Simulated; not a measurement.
# H2Cl+ (singlet): one geometry, many settings at distance Cl1–H2 = 2.147 Å

Aim: run H2Cl+ (singlet) at one geometry under a spread of methods and options, and see what each costs and gives.

Method: the settings change from run to run; program: unnamed code, Gaussian basis.

14 further runs of the same task are left out: 9 that didn't finish, 5 set aside as unsound or not needed. Runs told in other sessions of the task aren't counted.

### 1 What is computed

The geometry derives from a PBE0/def2-TZVP stationary point (not a proven minimum). One bond is set to the value named and the two fragments are kept rigid.

3 atoms, charge 1, spin multiplicity 1.

Atoms are counted from 1 here; the program's logs count them from 0.

Bond lengths: Cl1–H3 1.310 Å.

Coordinates:

```
Cl    0.0000   -0.0631    0.0165
H     0.0000    1.3934   -1.5608
H     0.0000    0.8258    0.9792
```

### 2 CASCI(8,6)/6-31G

The input, in.yaml:

```yaml
crystal:
  periodic: [false, false, false]
  atoms:
    - {symbol: Cl, position_ang: [0.000000, -0.063094, 0.016537]}
    - {symbol: H, position_ang: [0.000000, 1.393435, -1.560845]}
    - {symbol: H, position_ang: [0.000000, 0.825807, 0.979193]}
basis:
  gaussian: {orbitals: 6-31G}
total_charge: 1
correlation: {active_space: {window: {electrons: 8, orbitals: 6}, fixed_orbitals: true}}
```

Command:

```bash
dft run in.yaml --threads 1 --pin off --events-out ev --progress --plain --max-ram 2393MiB
```

Output:

```text
Functional definition: HF
  name "HF"
  cite "Fock, Z. Phys. 61, 126 (1930) doi:10.1007/BF01340294"
  parent pbe
  exchange = exact_x
  correlation = 0
204 factors; integrals over basis functions are off by at most 3.4e-4 eV
mean field evaluation 1: about -12518.3828 eV, gradient 2.3e1 eV
mean field evaluation 2: about -12518.3852 eV, gradient 2.3e1 eV
mean field evaluation 4: about -12520.7427 eV, gradient 1.3e0 eV
mean field evaluation 8: about -12520.7559 eV, gradient 4.2e-6 eV
mean field -12520.75590485 eV, -460.1292926301 hartree, gradient 9.4e-7 eV, S^2 0.000000; 0 other end points of the search recorded, 0 dependent functions left out
reference -12520.75590485 eV, -460.1292926301 hartree; 9, 9 occupied and 8, 8 virtual orbitals, 204 factors
state -12521.78159486 eV, -460.1669860426 hartree
Total energy: -12521.78159486 eV, -460.1669860426 hartree
```

Run time: 0.09 s. Hardware: 1 thread of INTEL XEON PLATINUM 8581C at 2.10GHz, shared host.

From the report: 125 determinants; active occupations 2.00, 2.00, 1.99, 1.89, 0.11, 0.02.

### 3 CCSD(T) on RHF/cc-pVTZ-DK

in.yaml, as its differences from that of step 2:

```diff
@@ -7,4 +7,5 @@
 basis:
-  gaussian: {orbitals: 6-31G}
+  gaussian: {orbitals: cc-pVTZ-DK}
 total_charge: 1
-correlation: {active_space: {window: {electrons: 8, orbitals: 6}, fixed_orbitals: true}}
+magnetization: {spin_polarized: false}
+correlation: {method: ccsd_t, electrons: outside_noble_gas}
```

The command is unchanged.

Output, shortened:

```text
Functional definition: HF
  name "HF"
  cite "Fock, Z. Phys. 61, 126 (1930) doi:10.1007/BF01340294"
  parent pbe
[...]
342 factors; integrals over basis functions are off by at most 1.0e-3 eV
[...]
mean field -12561.32987093 eV, -461.6203583815 hartree, gradient 2.4e-6 eV, S^2 0.000000; 0 other end points of the search recorded, 0 dependent functions left out; unrestricted orbitals would lower it
5 core orbitals not correlated: weight in the atoms' cores, before any rotation towards them, 1.000 or more for the frozen orbitals, at most 0.000 for the correlated occupied ones
reference -12561.32987093 eV, -461.6203583815 hartree; 4, 4 occupied and 53, 53 virtual orbitals, 342 factors
second order -5.82772471 eV of doubles, -0.00000000 eV of singles
cycle   1  -6.21658173 eV  change   -3.9e-1 eV  update   6.4e-2
[...]
cycle  11  -6.47765411 eV  change   -3.7e-6 eV  update   2.9e-6
perturbative correction -0.28134600 eV, -0.0103392750 hartree
Total energy: -12568.08887104 eV, -461.8687470543 hartree
Relativity: scalar
```

Wall time 0.66 s (1 thread of INTEL XEON PLATINUM 8581C at 2.10GHz, shared host).

From the report: correlation -6.7590 eV; T1 0.024; largest double amplitude 0.18.

### 4 CISDTQ/6-31G

The input, in.yaml:

```yaml
crystal:
  periodic: [false, false, false]
  atoms:
    - {symbol: Cl, position_ang: [0.000000, -0.063094, 0.016537]}
    - {symbol: H, position_ang: [0.000000, 1.393435, -1.560845]}
    - {symbol: H, position_ang: [0.000000, 0.825807, 0.979193]}
basis:
  gaussian: {orbitals: 6-31G}
total_charge: 1
correlation: {active_space: {ras: {orbitals: [4, 0, 8], electrons: 8, max_holes: 4, max_particles: 4}, fixed_orbitals: true}}
accuracy: high
output: {forces: true}
```

The command is unchanged.

Output, shortened:

```text
Functional definition: HF
  name "HF"
  cite "Fock, Z. Phys. 61, 126 (1930) doi:10.1007/BF01340294"
  parent pbe
[...]
333 factors; integrals over basis functions are off by at most 3.9e-9 eV
[...]
mean field -12520.75593883 eV, -460.1292938788 hartree, gradient 3.6e-8 eV, S^2 0.000000; 0 other end points of the search recorded, 0 dependent functions left out
reference -12520.75593883 eV, -460.1292938788 hartree; 9, 9 occupied and 8, 8 virtual orbitals, 333 factors
state -12523.12273377 eV, -460.2162719885 hartree
[...]
Total energy: -12523.12273377 eV, -460.2162719885 hartree
Atom 0 at     0.000000    -0.063094     0.016537 Å, force     0.000000     1.115330    -2.558570 eV/Å
Atom 1 at     0.000000     1.393435    -1.560845 Å, force    -0.000000    -1.728618     1.837047 eV/Å
Atom 2 at     0.000000     0.825807     0.979193 Å, force     0.000000     0.613287     0.721523 eV/Å
Dipole moment:     0.000000     0.747374    -0.205460 e Å
```

Run time: 0.54 s. Hardware: 1 thread of INTEL XEON PLATINUM 8581C at 2.10GHz, shared host.

From the report: 27,383 determinants.

### 5 CCSDT(Q) on RHF/STO-3G

The input, in.yaml:

```yaml
crystal:
  periodic: [false, false, false]
  atoms:
    - {symbol: Cl, position_ang: [0.000000, -0.063094, 0.016537]}
    - {symbol: H, position_ang: [0.000000, 1.393435, -1.560845]}
    - {symbol: H, position_ang: [0.000000, 0.825807, 0.979193]}
basis:
  gaussian: {orbitals: STO-3G}
total_charge: 1
magnetization: {spin_polarized: false}
correlation: {method: ccsdt_q, electrons: outside_noble_gas}
```

Same command.

Output, shortened:

```text
Functional definition: HF
  name "HF"
  cite "Fock, Z. Phys. 61, 126 (1930) doi:10.1007/BF01340294"
  parent pbe
[...]
161 factors; integrals over basis functions are off by at most 2.6e-8 eV
[...]
mean field -12387.75740158 eV, -455.2416877845 hartree, gradient 4.6e-7 eV, S^2 0.000000; 1 other end points of the search recorded, 0 dependent functions left out; unrestricted orbitals would lower it
5 core orbitals not correlated: weight in the atoms' cores, before any rotation towards them, 1.000 or more for the frozen orbitals, at most 0.000 for the correlated occupied ones
reference -12387.75740158 eV, -455.2416877845 hartree; 4, 4 occupied and 2, 2 virtual orbitals, 161 factors
second order -0.89380172 eV of doubles, -0.00000000 eV of singles
cycle   1  -1.05843145 eV  change   -1.6e-1 eV  update   1.0e-1
[...]
cycle  11  -1.42624653 eV  change    7.7e-7 eV  update   8.8e-7
perturbative correction 0.00320464 eV, 0.0001177683 hartree
Total energy: -12389.18044347 eV, -455.2939836094 hartree
```

It took 0.15 s on 1 thread of INTEL XEON PLATINUM 8581C at 2.10GHz, shared host.

From the report: correlation -1.4230 eV; T1 0.049; largest double amplitude 0.25.

### 6 FCI/6-31G

in.yaml, as its differences from that of step 5:

```diff
@@ -7,5 +7,5 @@
 basis:
-  gaussian: {orbitals: STO-3G}
+  gaussian: {orbitals: 6-31G}
 total_charge: 1
-magnetization: {spin_polarized: false}
-correlation: {method: ccsdt_q, electrons: outside_noble_gas}
+correlation: {method: fci, electrons: outside_noble_gas}
+accuracy: high
```

The command is unchanged.

Output:

```text
Functional definition: HF
  name "HF"
  cite "Fock, Z. Phys. 61, 126 (1930) doi:10.1007/BF01340294"
  parent pbe
  exchange = exact_x
  correlation = 0
333 factors; integrals over basis functions are off by at most 3.9e-9 eV
mean field evaluation 1: about -12518.3831 eV, gradient 2.3e1 eV
mean field evaluation 2: about -12518.3871 eV, gradient 2.3e1 eV
mean field evaluation 4: about -12520.7426 eV, gradient 1.3e0 eV
mean field evaluation 8: about -12520.7559 eV, gradient 5.5e-6 eV
mean field -12520.75593883 eV, -460.1292938788 hartree, gradient 3.6e-8 eV, S^2 0.000000; 0 other end points of the search recorded, 0 dependent functions left out; unrestricted orbitals would lower it
mean field evaluation 16: about -12520.8181 eV, gradient 7.0e0 eV
5 core orbitals not correlated: weight in the atoms' cores, before any rotation towards them, 1.000 or more for the frozen orbitals, at most 0.000 for the correlated occupied ones
reference -12520.75593883 eV, -460.1292938788 hartree; 4, 4 occupied and 8, 8 virtual orbitals, 333 factors
state -12523.12636942 eV, -460.2164055961 hartree
Total energy: -12523.12636942 eV, -460.2164055961 hartree
```

Wall time 0.66 s (1 thread of INTEL XEON PLATINUM 8581C at 2.10GHz, shared host).

From the report: 122,625 determinants, symmetry A'.

### 7 CCSD on UHF/6-31G

in.yaml, as its differences from that of step 6:

```diff
@@ -9,3 +9,5 @@
 total_charge: 1
-correlation: {method: fci, electrons: outside_noble_gas}
-accuracy: high
+magnetization: {spin_polarized: true, initial_magnetization: 0}
+correlation: {method: ccsd, electrons: outside_noble_gas}
+scf: {lower_state_search: off}
+output: {forces: true}
```

Launched as before.

Output, shortened:

```text
Functional definition: HF
  name "HF"
  cite "Fock, Z. Phys. 61, 126 (1930) doi:10.1007/BF01340294"
  parent pbe
[...]
204 factors; integrals over basis functions are off by at most 3.4e-4 eV
[...]
mean field -12520.94676048 eV, -460.1363064450 hartree, gradient 1.6e-6 eV, S^2 0.434851; 1 other end points of the search recorded, 0 dependent functions left out
5 core orbitals not correlated: weight in the atoms' cores, before any rotation towards them, 1.000 or more for the frozen orbitals, at most 0.000 for the correlated occupied ones
reference -12520.94676048 eV, -460.1363064450 hartree; 4, 4 occupied and 8, 8 virtual orbitals, 204 factors
second order -1.32785522 eV of doubles, -0.00000000 eV of singles
cycle   1  -1.53207283 eV  change   -2.5e-1 eV  update   5.8e-2
[...]
cycle  15  -2.13379890 eV  change    2.6e-7 eV  update   4.3e-7
WARN: these amplitudes may be one of several solutions (largest doubles amplitude 0.27, level shift 0.97 eV)
[...]
Total energy: -12523.08055938 eV, -460.2147221082 hartree
Atom 0 at     0.000000    -0.063094     0.016537 Å, force     0.000000     1.168169    -2.576132 eV/Å
Atom 1 at     0.000000     1.393435    -1.560845 Å, force     0.000000    -1.762361     1.870931 eV/Å
Atom 2 at     0.000000     0.825807     0.979193 Å, force     0.000000     0.594192     0.705201 eV/Å
Dipole moment:     0.000000     0.752601    -0.210615 e Å
Checks for a lower state left out: starts, cluster_reference, orbital_swaps, neighbouring_geometries, increment
```

Run time: 0.3 s. Hardware: 1 thread of INTEL XEON PLATINUM 8581C at 2.10GHz, shared host.

From the report: ⟨S²⟩ of the determinant 0.435 (pure singlet: 0.00); correlation -2.1338 eV; T1 0.094; largest double amplitude 0.27. The report flags that the cluster equations may have other roots.

### 8 CCSDT(Q)/B on RHF/6-31G

in.yaml, as its differences from that of step 7:

```diff
@@ -9,5 +9,4 @@
 total_charge: 1
-magnetization: {spin_polarized: true, initial_magnetization: 0}
-correlation: {method: ccsd, electrons: outside_noble_gas}
-scf: {lower_state_search: off}
-output: {forces: true}
+magnetization: {spin_polarized: false}
+correlation: {method: ccsdt_q_b, electrons: outside_noble_gas}
+accuracy: high
```

Launched as before.

Output, shortened:

```text
Functional definition: HF
  name "HF"
  cite "Fock, Z. Phys. 61, 126 (1930) doi:10.1007/BF01340294"
  parent pbe
[...]
333 factors; integrals over basis functions are off by at most 3.9e-9 eV
[...]
mean field -12520.75593883 eV, -460.1292938788 hartree, gradient 3.6e-8 eV, S^2 0.000000; 0 other end points of the search recorded, 0 dependent functions left out; unrestricted orbitals would lower it
5 core orbitals not correlated: weight in the atoms' cores, before any rotation towards them, 1.000 or more for the frozen orbitals, at most 0.000 for the correlated occupied ones
reference -12520.75593883 eV, -460.1292938788 hartree; 4, 4 occupied and 8, 8 virtual orbitals, 333 factors
second order -1.81839578 eV of doubles, -0.00000000 eV of singles
cycle   1  -2.02445603 eV  change   -2.1e-1 eV  update   9.3e-2
[...]
cycle  25  -2.37073324 eV  change   1.8e-10 eV  update  4.2e-10
perturbative correction 0.00113347 eV, 0.0000416543 hartree
Total energy: -12523.12553860 eV, -460.2163750642 hartree
```

Run time: 0.6 s. Hardware: 1 thread of INTEL XEON PLATINUM 8581C at 2.10GHz, shared host.

From the report: correlation -2.3696 eV; T1 0.039; largest double amplitude 0.24.

### 9 MP2 on RHF/def2-TZVP

in.yaml, as its differences from that of step 8:

```diff
@@ -7,6 +7,6 @@
 basis:
-  gaussian: {orbitals: 6-31G}
+  gaussian: {orbitals: def2-TZVP}
 total_charge: 1
 magnetization: {spin_polarized: false}
-correlation: {method: ccsdt_q_b, electrons: outside_noble_gas}
-accuracy: high
+correlation: {method: mp2, electrons: valence}
+output: {forces: true}
```

The command is unchanged.

Output, shortened:

```text
Functional definition: HF
  name "HF"
  cite "Fock, Z. Phys. 61, 126 (1930) doi:10.1007/BF01340294"
  parent pbe
[...]
313 factors; integrals over basis functions are off by at most 1.1e-3 eV
[...]
mean field -12522.72443405 eV, -460.2016347438 hartree, gradient 3.3e-6 eV, S^2 0.000000; 0 other end points of the search recorded, 0 dependent functions left out; unrestricted orbitals would lower it
[...]
5 core orbitals not correlated: weight in the atoms' cores, before any rotation towards them, 1.000 or more for the frozen orbitals, at most 0.000 for the correlated occupied ones
reference -12522.72443405 eV, -460.2016347438 hartree; 4, 4 occupied and 40, 40 virtual orbitals, 313 factors
second order -5.64401028 eV of doubles, -0.00000000 eV of singles
[...]
Total energy: -12528.36844433 eV, -460.4090482960 hartree
Atom 0 at     0.000000    -0.063094     0.016537 Å, force     0.000000     2.318021    -2.168485 eV/Å
Atom 1 at     0.000000     1.393435    -1.560845 Å, force    -0.000000    -2.174084     2.401624 eV/Å
Atom 2 at     0.000000     0.825807     0.979193 Å, force    -0.000000    -0.143937    -0.233139 eV/Å
Dipole moment:     0.000000     0.789411    -0.425438 e Å
```

Wall time 0.3 s (1 thread of INTEL XEON PLATINUM 8581C at 2.10GHz, shared host).

### 10 BCCD(T) on UHF/def2-SVPD

The input, in.yaml:

```yaml
crystal:
  periodic: [false, false, false]
  atoms:
    - {symbol: Cl, position_ang: [0.000000, -0.063094, 0.016537]}
    - {symbol: H, position_ang: [0.000000, 1.393435, -1.560845]}
    - {symbol: H, position_ang: [0.000000, 0.825807, 0.979193]}
basis:
  gaussian: {orbitals: def2-SVPD, point_charges: [{charge: -0.50, position_ang: [3.552, -0.759, -0.654]}]}
total_charge: 1
magnetization: {spin_polarized: true, initial_magnetization: 0}
hamiltonian: {pseudopotentials: {relativity: none}}
correlation: {method: bccd_t, electrons: all, diis_vectors: 4}
```

Same command.

Output, shortened:

```text
Functional definition: HF
  name "HF"
  cite "Fock, Z. Phys. 61, 126 (1930) doi:10.1007/BF01340294"
  parent pbe
[...]
405 factors; integrals over basis functions are off by at most 9.1e-4 eV
[...]
mean field -12520.53805989 eV, -460.1212869756 hartree, gradient 2.4e-6 eV, S^2 0.464439; 9 other end points of the search recorded, 0 dependent functions left out
determinant -12520.53805989 eV, -460.1212869756 hartree, with singles and doubles -12525.77787538 eV, -460.3138466429 hartree
determinant -12519.10472926 eV, -460.0686130465 hartree, with singles and doubles -12523.38507299 eV, -460.2259127771 hartree
reference -12520.53805989 eV, -460.1212869756 hartree; 9, 9 occupied and 34, 34 virtual orbitals, 405 factors
second order -4.27385138 eV of doubles, -0.00000000 eV of singles
cycle   1  -5.30615876 eV  change   -2.1e-1 eV  update   6.4e-2
[...]
cycle  14  -5.28911714 eV  change   -3.4e-6 eV  update   5.0e-6
perturbative correction -0.18272716 eV, -0.0067150994 hartree
Total energy: -12526.00990420 eV, -460.3223735447 hartree
```

Run time: 3.4 s. Hardware: 1 thread of INTEL XEON PLATINUM 8581C at 2.10GHz, shared host.

From the report: ⟨S²⟩ of the determinant 0.464 (pure singlet: 0.00); correlation -5.4718 eV; largest double amplitude 0.19.

### 11 The runs in one table

Where basis and cores are those of an earlier FCI/6-31G run (-12523.1264 eV), and the records show the same count of frozen orbitals and kind of state, the miss against it is given; a blank cell means that this couldn't be shown. † marks a result that the program doubts.

```
                                           level         correlated  functions  energy (eV)  from FCI (meV)    time
                                CASCI(8,6)/6-31G                            17  -12521.7816          1344.8  0.09 s
                       CCSD(T) on RHF/cc-pVTZ-DK  outside noble gas         62  -12568.0889                  0.66 s
                                    CISDTQ/6-31G  outside noble gas         17  -12523.1227             3.6  0.54 s
                          CCSDT(Q) on RHF/STO-3G  outside noble gas         11  -12389.1804                  0.15 s
                                       FCI/6-31G  outside noble gas         17  -12523.1264             0.0  0.66 s
                             CCSD on UHF/6-31G †  outside noble gas         17  -12523.0806            45.8   0.3 s
                         CCSDT(Q)/B on RHF/6-31G  outside noble gas         17  -12523.1255             0.8   0.6 s
                            MP2 on RHF/def2-TZVP            valence         49  -12528.3684                   0.3 s
BCCD(T) on UHF/def2-SVPD (beside a point charge)                all         43  -12526.0099                   3.4 s
```

### 12 Outcome

| quantity | value |
| --- | --- |
| runs | 9 |
| quickest | CASCI(8,6)/6-31G, 0.09 s |
| slowest | BCCD(T) on UHF/def2-SVPD (beside a point charge), 3.4 s |

**Reading.** Total energies in different bases, with other cores or another treatment of relativity can't be set against each other. BCCD(T) on UHF/def2-SVPD (beside a point charge) took 38 times as long as CASCI(8,6)/6-31G; the jobs differ in more than the method. Among the correlated runs with a miss given, it spans -0 to +46 meV. Hartree-Fock, CASSCF and CASCI lack dynamic correlation by design.

Hardware for the timed runs behind this: one thread of Intel Xeon Platinum 8581C. The machines were shared, and the program was a development build.
